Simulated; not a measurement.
For zinc-blende HgS (metastable phase), PBE+SOC (PAW) gives:

* **equilibrium lattice constant a**: 5.968 Å
* **bulk modulus B0**: 51.9 GPa
* **band gap at the measured cell**: 0.04 eV

Problem. What does PBE0 (plane waves, PAW) give for the same quantities?

Solution. 
- lattice constant a: 5.919 Å (falls by 0.8 %)
- bulk modulus: 60.2 GPa (goes up by 16 %)
- band gap at the measured cell: 0.99 eV (grows by 0.95 eV)

For comparison: lattice constant a 5.841 Å (measured, 295 K, not corrected to a static lattice; as tabulated in Cardona et al. (2009), arXiv:0908.2634).

Changes are worked out from the printed values.

Unless a cell is named, each level is at its own relaxed cell (PBE+SOC 26.57, PBE0 25.92 Å³/atom).

Levels without +SOC leave out spin–orbit coupling, which shifts energies and cells of such heavy elements.

Levels without +SOC have no spin–orbit coupling; where heavier elements are present it shifts gaps, mostly down, and can invert bands. Density-functional gaps are differences of (generalised) Kohn–Sham levels.

The program's density-functional and Hartree–Fock values are scalar-relativistic unless marked +SOC, with PAW data made under PBE.

The program is a first-principles code.
